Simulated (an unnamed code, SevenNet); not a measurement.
# Rock-salt AgBr: properties by level of theory

Reference values: lattice constant a 5.772 Å (measured, temperature not stated, not corrected to a static lattice; as tabulated in Jana et al. (2018), arXiv:1803.03840); bulk modulus 43.8 GPa (measured, 195 K, not corrected to a static lattice; as tabulated in Jochym and Parlinski (2001), arXiv:1301.6254).

```tsv
level (code)	lattice parameter a (Å)	bulk modulus B0 (GPa)
SevenNet-l3i5	5.853	[?]
PBEsol (unnamed code)	[?]	52.3
RPBE (unnamed code)	[?]	[?]
```

Q: Complete the blanks.

A: 
- SevenNet-l3i5, bulk modulus B0 (GPa): 41.1
- PBEsol (unnamed code), lattice parameter a (Å): 5.674
- RPBE (unnamed code), lattice parameter a (Å): 5.994
- RPBE (unnamed code), bulk modulus B0 (GPa): 27.6

Differences from the reference values (errors of the level alone only where the reference is corrected to a static lattice):

```csv
level,lattice constant a (%),bulk modulus (%)
SevenNet-l3i5,+1.40,-6.2
PBEsol,-1.70,+19.4
RPBE,+3.85,-37
```

Nearest: lattice constant a, not ranked (reference at room or unstated temperature); bulk modulus, not ranked (reference at 195 K, not corrected to a static lattice).

Machine-learned potentials (SevenNet-l3i5) are trained on DFT data: a solid inside that data is no test of them.

Caveats: RPBE's cell is over a tenth larger in volume than the measured one, in the same rock-salt phase: this functional binds the crystal too weakly. The unnamed code's density-functional and Hartree–Fock values are scalar-relativistic unless marked +SOC, with PAW data made under PBE.

Differences are worked out from the printed values.
